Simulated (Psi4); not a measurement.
# revPBE/cc-pVDZ run of SCl2O2 (sulfuryl chloride)

What is the vertical ionisation energy of SCl2O2 (sulfuryl chloride) at revPBE/cc-pVDZ? The job is set up through a Python script.

The results are computed with Psi4 1.11.

16 further runs of the same task are left out: 16 that didn't finish.

**Measured values to compare with.**

NIST CCCBDB quotes, for the gas: dipole moment 1.81 D.

The runs below are set against these values where they give the same quantity.

## (1) The system as given

The species is SCl2O2 (5 atoms), meant as a singlet with charge 0. As SMILES, `O=S(=O)(Cl)Cl`. The shape is that of a PBE0-D4/def2-TZVP optimisation.

Bond lengths: O1–S2 1.415 Å, S2–O3 1.416 Å, S2–Cl4 2.013 Å, S2–Cl5 2.013 Å. Angles: O1–S2–O3 123.0°, O1–S2–Cl4 107.8°, O1–S2–Cl5 107.8°, O3–S2–Cl4 107.8°, O3–S2–Cl5 107.8°, Cl4–S2–Cl5 100.5°.

## (2) Energy and gradient at revPBE/cc-pVDZ

cl2o2s.py reads:

```python
import psi4

psi4.set_memory(1600000000)
psi4.set_num_threads(1)
psi4.core.set_output_file('cl2o2s.out', False)

mol = psi4.geometry("""
O      0.866100     0.300300    -1.246600
S     -0.068500     0.126800    -0.197800
O     -1.381700     0.653700    -0.241000
Cl    -0.209600    -1.845200     0.179900
Cl     0.793700     0.764400     1.505600
units angstrom
symmetry c1
no_reorient
no_com
""")

psi4.set_options({
    'basis': 'cc-pVDZ',
    'reference': 'rks',
    'puream': True,
    'e_convergence': 1e-09,
    'd_convergence': 1e-08,
    'scf_type': 'pk',
    'dft_radial_points': 99,
    'dft_spherical_points': 590,
})

E = psi4.gradient('revpbe')
print('gradient / Eh bohr^-1')
print(E.np.round(6))
for k, v in sorted(psi4.core.scalar_variables().items()):
    print(f'{k:45s} {v:18.10f}')
```

On the command line:

```bash
$ python cl2o2s.py
```

cl2o2s.out:

```text
[...]
  Running in c1 symmetry.
[...]
  Nuclear repulsion =  404.866142157148261
[...]
  Multiplicity = 1
[...]
  Nalpha       = 33
  Nbeta        = 33
[...]
    Number of basis functions: 82
[...]
   @RKS iter   1: -1468.36836575669440    8.68563e-01   1.11581e-02 DIIS/ADIIS
[...]
   @RKS iter  13: -1468.68736285790010   -9.09495e-13   2.47312e-09 DIIS
[...]
    Orbital Energies [Eh]
    ---------------------
    Doubly Occupied:
       1A   -100.732486     2A   -100.732473     3A    -88.356786
       4A    -18.829271     5A    -18.829244     6A     -9.223920
       7A     -9.223874     8A     -7.933076     9A     -7.043378
      10A     -7.043365    11A     -7.031243    12A     -7.031229
      13A     -7.030724    14A     -7.030710    15A     -5.948326
      16A     -5.948203    17A     -5.947589    18A     -1.103563
      19A     -0.996506    20A     -0.839662    21A     -0.804451
      22A     -0.601797    23A     -0.514907    24A     -0.485469
      25A     -0.456728    26A     -0.359046    27A     -0.356978
      28A     -0.353665    29A     -0.346484    30A     -0.337483
      31A     -0.302586    32A     -0.297558    33A     -0.293194
[...]
  @RKS Final Energy: -1468.68736285790010
   => Energetics <=
    Nuclear Repulsion Energy =            404.8661421571482606
    One-Electron Energy =               -2831.6613058465673021
    Two-Electron Energy =                1057.3577741271558352
    DFT Exchange-Correlation Energy =     -99.2499732956370053
    Empirical Dispersion Energy =           0.0000000000000000
    VV10 Nonlocal Energy =                  0.0000000000000000
    Total Energy =                      -1468.6873628579000979
[...]
 Multipole Moments:
 ------------------------------------------------------------------------------------
     Multipole            Electronic (a.u.)      Nuclear  (a.u.)        Total (a.u.)
 ------------------------------------------------------------------------------------
 L = 1.  Multiply by 2.5417464519 to convert [e a0] to [Debye]
 Dipole X            :         -8.7701053            8.8985314            0.1284260
 Dipole Y            :         16.2273639          -16.4648058           -0.2374419
 Dipole Z            :        -25.3075695           25.6774096            0.3698401
 Magnitude           :                                                    0.4578794
[...]
  -Total Gradient:
     Atom            X                  Y                   Z
    ------   -----------------  -----------------  -----------------
       1       -0.059095563957    -0.009783511980     0.063989034207
       2       -0.009709276602     0.018282881152    -0.028674254306
       3        0.081406701168    -0.031817770068     0.001030127618
       4        0.002594059266     0.034798794307    -0.006423485515
       5       -0.015198080939    -0.011476402328    -0.029927735629
[...]
```

The script printed:

```text
gradient / Eh bohr^-1
[[-0.059096 -0.009784  0.063989]
 [-0.009709  0.018283 -0.028674]
 [ 0.081407 -0.031818  0.00103 ]
 [ 0.002594  0.034799 -0.006423]
 [-0.015198 -0.011476 -0.029928]]
CURRENT ENERGY                                  -1468.6873628579
CURRENT REFERENCE ENERGY                        -1468.6873628579
DD SOLVATION ENERGY                                 0.0000000000
DFT FUNCTIONAL TOTAL ENERGY                     -1468.6873628579
DFT TOTAL ENERGY                                -1468.6873628579
DFT VV10 ENERGY                                     0.0000000000
DFT XC ENERGY                                     -99.2499732956
GRID ELECTRONS ALPHA                               33.0000001892
GRID ELECTRONS BETA                                33.0000001892
GRID ELECTRONS TOTAL                               66.0000003784
NUCLEAR REPULSION ENERGY                          404.8661421571
ONE-ELECTRON ENERGY                             -2831.6613058466
PCM POLARIZATION ENERGY                             0.0000000000
PE ENERGY                                           0.0000000000
SCF ITERATION ENERGY                            -1468.6873628579
SCF ITERATIONS                                     13.0000000000
SCF TOTAL ENERGY                                -1468.6873628579
TWO-ELECTRON ENERGY                              1057.3577741272
XC GRID RADIAL POINTS                              99.0000000000
XC GRID SPHERICAL POINTS                          590.0000000000
XC GRID TOTAL POINTS                           267301.0000000000
```

Run time: 88 s. Hardware: 1 thread of Intel Xeon Platinum 8259CL at 2.50GHz (Skylake/Cascade Lake), shared host; peak memory 0.96 GiB.

## (3) The doublet cation

run.py reads:

```python
import psi4

psi4.set_memory(1600000000)
psi4.set_num_threads(1)
psi4.core.set_output_file('cl2o2s.out', False)

geom = psi4.geometry("""
1 2
O      1.63669180     0.56748476    -2.35573259
S     -0.12944624     0.23961727    -0.37378783
O     -2.61103459     1.23531397    -0.45542400
Cl    -0.39608660    -3.48692265     0.33996173
Cl     1.49987563     1.44450665     2.84517165
units au
symmetry c1
no_reorient
no_com
""")

options = {'basis': 'cc-pVDZ', 'reference': 'uks', 'puream': True, 'e_convergence': 1e-09, 'd_convergence': 1e-08, 'scf_type': 'pk', 'dft_radial_points': 99, 'dft_spherical_points': 590, 'maxiter': 200}
psi4.set_options(options)

E, wfn = psi4.gradient('revpbe', return_wfn=True)
psi4.oeprop(wfn, 'WIBERG_LOWDIN_INDICES', 'DIPOLE', 'MULLIKEN_CHARGES', title='REVPBE')
print('gradient / Eh bohr^-1')
print(E.np.round(6))
print(f'energy = {wfn.energy():.10f} Eh')
```

On the command line:

```bash
$ python run.py
```

cl2o2s.out, cut to the lines that bear on the results:

```text
[...]
  Running in c1 symmetry.
[...]
  Nuclear repulsion =  404.866141887874051
[...]
  Multiplicity = 2
[...]
  Nalpha       = 33
  Nbeta        = 32
[...]
    Number of basis functions: 82
[...]
   @UKS iter   1: -1467.88393810913726    1.35299e+00   1.16235e-02 DIIS/ADIIS
[...]
   @UKS iter  19: -1468.27326026760284   -6.52562e-11   6.57368e-09 DIIS
[...]
   @S^2 Observed:                7.529631831E-01
[...]
  @UKS Final Energy: -1468.27326026760284
   => Energetics <=
    Nuclear Repulsion Energy =            404.8661418878740506
    One-Electron Energy =               -2814.9292936277506669
    Two-Electron Energy =                1040.6397079584121457
    DFT Exchange-Correlation Energy =     -98.8498164861384083
    Empirical Dispersion Energy =           0.0000000000000000
    VV10 Nonlocal Energy =                  0.0000000000000000
    Total Energy =                      -1468.2732602676028364
[...]
  -Total Gradient:
     Atom            X                  Y                   Z
    ------   -----------------  -----------------  -----------------
       1       -0.062753044252    -0.015941905998     0.078876205007
       2       -0.023348847035     0.043446046470    -0.067854714396
       3        0.093059889686    -0.040391608259     0.009074364289
       4        0.003432855630     0.024427718712    -0.000916108691
       5       -0.010392931988    -0.011536415254    -0.019185816457
[...]
 Multipole Moments:
 ------------------------------------------------------------------------------------
     Multipole            Electronic (a.u.)      Nuclear  (a.u.)        Total (a.u.)
 ------------------------------------------------------------------------------------
 L = 1.  Multiply by 2.5417464519 to convert [e a0] to [Debye]
 Dipole X            :         -8.6258160            8.8985313            0.2727153
 Dipole Y            :         15.9602372          -16.4648058           -0.5045686
 Dipole Z            :        -24.8905423           25.6774095            0.7868671
 Magnitude           :                                                    0.9737161
[...]
  Mulliken Charges: (a.u.)
   Center  Symbol    Alpha    Beta     Spin     Total
       1     O     4.19281  3.89560  0.29721 -0.08841
       2     S     7.61712  7.69301 -0.07588  0.68987
       3     O     4.19298  3.89545  0.29753 -0.08844
[...]
```

On the terminal:

```text
gradient / Eh bohr^-1
[[-0.062753 -0.015942  0.078876]
 [-0.023349  0.043446 -0.067855]
 [ 0.09306  -0.040392  0.009074]
 [ 0.003433  0.024428 -0.000916]
 [-0.010393 -0.011536 -0.019186]]
energy = -1468.2732602676 Eh
```

It took 100 s on 1 thread of Intel Xeon Platinum 8259CL at 2.50GHz (Skylake/Cascade Lake), shared host; peak memory 0.96 GiB.

## (4) Results

Level: revPBE/cc-pVDZ.

```
                                          quantity           value
                      singlet SCl2O2: total energy  -1468.68736 Eh
                     singlet SCl2O2: dipole moment          1.16 D
                       singlet SCl2O2: HOMO energy        -7.98 eV
                       singlet SCl2O2: LUMO energy        -3.62 eV
                     singlet SCl2O2: HOMO–LUMO gap         4.35 eV
          singlet SCl2O2: largest force on an atom      4.507 eV/Å
                      doublet cation: total energy  -1468.27326 Eh
doublet cation: HOMO energy (highest over α and β)       -14.58 eV
 doublet cation: LUMO energy (lowest over α and β)       -14.53 eV
                              doublet cation: ⟨S²⟩           0.753
          doublet cation: largest force on an atom      5.247 eV/Å
vertical ionisation energy (to the doublet cation)       11.268 eV
```

What this shows: The vertical ionisation energy comes to 11.27 eV (1087 kJ/mol). The largest force (singlet SCl2O2) is 4.51 eV/Å: the shape isn't a stationary point for this species at this level. −ε(HOMO) before ionisation, 7.98 eV, is 3.29 eV below this ionisation energy. At revPBE/cc-pVDZ: The measured dipole moment is 1.81 D (NIST CCCBDB); the computed value is 0.65 D (36 %) too low.
